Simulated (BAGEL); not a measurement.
**B3LYP/6-31G(d) (density fitting with qzvpp-jkfit, spherical functions) run of H2CO (SMILES C=O)**

Aim: the energy change on altering one bond length of H2CO at B3LYP/6-31G* (density fitting with qzvpp-jkfit, spherical functions), from 2 runs. 

The calculation is run with BAGEL 1.2.2.

15 further runs of the same task are left out: 15 set aside as unsound or not needed.

**Measured values to compare with.**

From NIST CCCBDB, for the gas: dipole moment 2.33 D.

How close the calculation comes is told below.

## Step 1: The molecule

H2CO has 4 atoms, charge 0, and is taken as a singlet. SMILES: `C=O`. The shape is that of a PBE0-D4/def2-TZVP optimisation.

Bond lengths: C1–O2 1.195 Å, C1–H3 1.109 Å, C1–H4 1.109 Å. Angles: O2–C1–H3 122.0°, O2–C1–H4 122.0°, H3–C1–H4 116.0°.

## Step 2: The energy at B3LYP/6-31G(d) (density fitting with qzvpp-jkfit, spherical functions)

Input file input.json:

```json
{ "bagel" : [

{
  "title" : "molecule",
  "basis" : "6-31gs.json",
  "df_basis" : "qzvpp-jkfit",
  "angstrom" : true,
  "geometry" : [
    { "atom" : "C", "xyz" : [   -0.002800,   -0.002200,   -0.003300 ] },
    { "atom" : "O", "xyz" : [    0.692000,    0.544400,    0.801300 ] },
    { "atom" : "H", "xyz" : [   -0.544800,    0.559700,   -0.790500 ] },
    { "atom" : "H", "xyz" : [   -0.144300,   -1.101900,   -0.007500 ] }
  ]
},
{
  "title" : "ks",
  "xc_func" : "b3lyp"
},
{
  "title" : "print",
  "file" : "orbitals.molden",
  "orbitals" : true
}

]}
```

The basis set 6-31G* is read from a file made from the Basis Set Exchange's data (not shown).

Started as:

```bash
$ BAGEL_NUM_THREADS=1 BAGEL input.json > input.out
```

Output:

```text
* using 1 threads per process

  ===============================================================
  ===============================================================

  *** Geometry ***

  { "atom" : "C", "xyz" : [     -0.005291,     -0.004157,     -0.006236 ] },
  { "atom" : "O", "xyz" : [      1.307690,      1.028767,      1.514238 ] },
  { "atom" : "H", "xyz" : [     -1.029523,      1.057680,     -1.493829 ] },
  { "atom" : "H", "xyz" : [     -0.272687,     -2.082289,     -0.014173 ] },

  Number of auxiliary basis functions:      188

  Since a DF basis is specified, we compute 2- and 3-index integrals:
    o Being stored without compression. Storage requirement is 0.002 GB

  Number of basis functions:       32
  Number of electrons      :       16

    * METHOD: MOLECULE                             0.02

  *** Kohn-Sham DFT ***

    * Removing 5210 points whose weight is below 1.00e-10
    * Grid points: 54414

  === Nuclear Repulsion ===
    31.4580731864

       - DIIS with orbital gradients will be used.

  === KS iteration (b3lyp / 6-31gs.json) ===
      0       -101.58028377          0.21827048           0.07
      1        -96.12368269          0.22418937           0.06
      2        -99.85088378          0.23690334           0.08
      3       -113.48262494          0.11069137           0.06
      4       -113.55183492          0.10758840           0.07
      5       -113.85387456          0.09000621           0.06
      6       -114.27415702          0.05516177           0.06
      7       -114.49138459          0.00882125           0.06
      8       -114.49750012          0.00288006           0.06
      9       -114.49798278          0.00038046           0.05
     10       -114.49799300          0.00010498           0.05
     11       -114.49799365          0.00000826           0.05
     12       -114.49799366          0.00000159           0.05
     13       -114.49799366          0.00000013           0.06
     14       -114.49799366          0.00000002           0.06
     15       -114.49799366          0.00000000           0.06
    * SCF iteration converged.

    * Permanent dipole moment:
           (    0.488598,     0.384324,     0.565810) a.u.

    * METHOD: KS                                   1.06

    * METHOD: PRINT                                0.00

  ===============================================================
```

It took 1.3 s on 1 thread of Intel Xeon 6975P-C (Granite Rapids), shared host; peak memory 0.11 GiB.

## Step 3: The distorted shape

Input file calc.json:

```json
{ "bagel": [

{
  "title": "molecule",
  "basis": "6-31gs.json",
  "df_basis": "qzvpp-jkfit",
  "angstrom": true,
  "geometry": [
    { "atom": "C", "xyz": [    0.159805,   -0.170776,    0.232868 ] },
    { "atom": "O", "xyz": [    0.854605,    0.375824,    1.037468 ] },
    { "atom": "H", "xyz": [   -0.544800,    0.559700,   -0.790500 ] },
    { "atom": "H", "xyz": [    0.018305,   -1.270476,    0.228668 ] }
  ]
},
{ "title": "ks", "xc_func": "b3lyp" },
{ "title": "print", "file": "orbitals.molden", "orbitals": true }

]}
```

The basis set 6-31G* is read from a file made from the Basis Set Exchange's data (not shown).

Started as:

```bash
$ BAGEL_NUM_THREADS=1 BAGEL calc.json > calc.out
```

Output:

```text
* using 1 threads per process

  ===============================================================
  ===============================================================

  *** Geometry ***

  { "atom" : "C", "xyz" : [      0.301988,     -0.322720,      0.440057 ] },
  { "atom" : "O", "xyz" : [      1.614969,      0.710204,      1.960530 ] },
  { "atom" : "H", "xyz" : [     -1.029523,      1.057680,     -1.493829 ] },
  { "atom" : "H", "xyz" : [      0.034591,     -2.400852,      0.432120 ] },

  Number of auxiliary basis functions:      188

  Since a DF basis is specified, we compute 2- and 3-index integrals:
    o Being stored without compression. Storage requirement is 0.002 GB

  Number of basis functions:       32
  Number of electrons      :       16

    * METHOD: MOLECULE                             0.03

  *** Kohn-Sham DFT ***

    * Removing 4841 points whose weight is below 1.00e-10
    * Grid points: 54783

  === Nuclear Repulsion ===
    30.4926835774

       - DIIS with orbital gradients will be used.

  === KS iteration (b3lyp / 6-31gs.json) ===
      0       -101.60002751          0.21559868           0.07
      1        -96.70313052          0.21143733           0.06
      2       -100.15295147          0.23059439           0.06
      3       -113.12574172          0.12000701           0.06
      4       -113.43612701          0.11030793           0.05
      5       -113.72826539          0.09419029           0.06
      6       -114.22366004          0.05712397           0.06
      7       -114.46200431          0.00688069           0.06
      8       -114.46536646          0.00263028           0.05
      9       -114.46577007          0.00041795           0.06
     10       -114.46578135          0.00011946           0.05
     11       -114.46578214          0.00003141           0.05
     12       -114.46578224          0.00000248           0.05
     13       -114.46578224          0.00000081           0.04
     14       -114.46578224          0.00000016           0.04
     15       -114.46578224          0.00000002           0.04
     16       -114.46578224          0.00000001           0.04
    * SCF iteration converged.

    * Permanent dipole moment:
           (    0.366759,     0.513009,     0.388460) a.u.

    * METHOD: KS                                   1.02

    * METHOD: PRINT                                0.00

  ===============================================================
```

Wall time 1.3 s (1 thread of Intel Xeon 6975P-C (Granite Rapids), shared host); peak memory 0.11 GiB.

## Step 4: What came out

Level: B3LYP/6-31G* (density fitting with qzvpp-jkfit, spherical functions).

| quantity | value |
| --- | --- |
| first shape: total energy | -114.49799 Eh |
| first shape: dipole moment | 2.14 D |
| first shape: HOMO energy | -7.27 eV |
| first shape: LUMO energy | -1.04 eV |
| first shape: HOMO–LUMO gap | 6.23 eV |
| distorted shape: total energy | -114.46578 Eh |
| distorted shape: dipole moment | 1.88 D |
| distorted shape: HOMO energy | -7.36 eV |
| distorted shape: LUMO energy | -1.19 eV |
| distorted shape: HOMO–LUMO gap | 6.17 eV |
| energy change with the C1–H3 bond stretched from 1.109 to 1.441 Å | 0.877 eV |

In words: With the C1–H3 bond stretched from 1.109 to 1.441 Å the energy rises by 0.88 eV (20.2 kcal/mol). The first shape isn't relaxed at this level, so the change isn't measured from a minimum. Experiment gives 2.33 D for the dipole moment (NIST CCCBDB), so the computed value is 0.19 D (8 %) too low.
